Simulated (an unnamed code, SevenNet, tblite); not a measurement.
Ladder of methods for the bulk modulus B0 of zinc-blende AlSb

Reference value: 58.2 GPa (measured, temperature not stated, no zero-point or thermal correction; as tabulated in Toher et al. (2017), arXiv:1611.05714).

What do GFN1-xTB, SevenNet-0, LDA, PBE, r²SCANh give, and how far is each from the reference?


| level (code) | value (GPa) | cell (Å³/atom) | difference (%) |
|---|---|---|---|
| GFN1-xTB (tblite) | 72.6 | 26.01 | +25 |
| SevenNet-0 | 49.9 | 30.23 | -14.3 |
| LDA (unnamed code) | 56.4 | 28.47 | -3.1 |
| PBE (unnamed code) | 49.3 | 30.15 | -15.3 |
| r²SCANh (unnamed code) | 57.6 | 29.26 | -1.0 |

The reference's temperature isn't stated, so close values are not ranked against it.

The reference isn't brought to a static lattice, while the calculations are for one, so the differences are not the levels' errors alone. A static lattice is as a rule stiffer than a warm one, by over a tenth in soft solids.  GFN1-xTB: the method was fitted mainly to molecules. GFN1-xTB: the run uses a supercell at the zone centre in place of a k mesh. Each level is taken at its own relaxed cell. K meshes differ between the levels. The unnamed code's density-functional and Hartree–Fock values are scalar-relativistic unless marked +SOC, with PAW data made under PBE.

Machine-learned potentials (SevenNet-0) are trained on DFT data: a solid inside that data is no test of them.

Differences are worked out from the printed values.

The unnamed code is an electronic-structure program.
